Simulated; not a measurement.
With plane-wave PAW PBE+D3(BJ), Mg in the hcp (Mg type) structure (P6_3/mmc) relaxes to a = 3.151 Å, c = 5.048 Å. Mg has 12 nearest neighbours from 3.11 Å (anticuboctahedral).

Electronic character: metallic (no gap).

The bulk modulus is 39.8 GPa.

Measured, for comparison: V (Å³/atom) 22.65 [static lattice; 0 K; as given in K. Lejaeghere, V. Van Speybroeck, G. Van Oost et al., Critical reviews in solid state and materials sciences (2013), arXiv:1204.2733] against 21.70; B₀ (GPa) 38.6 [static lattice; 0 K; as given in K. Lejaeghere, V. Van Speybroeck, G. Van Oost et al., Critical reviews in solid state and materials sciences (2013), arXiv:1204.2733] against 39.8. The calculation is for a static lattice.

The cell was relaxed with PBE+D3(BJ) under the symmetry of its start. The pairwise dispersion correction was not fitted to metals. Axis ratios of metals converge slowly with the k-mesh, so a and c are less sure than the volume.

Potentials: the later of the program's two PAW sets.
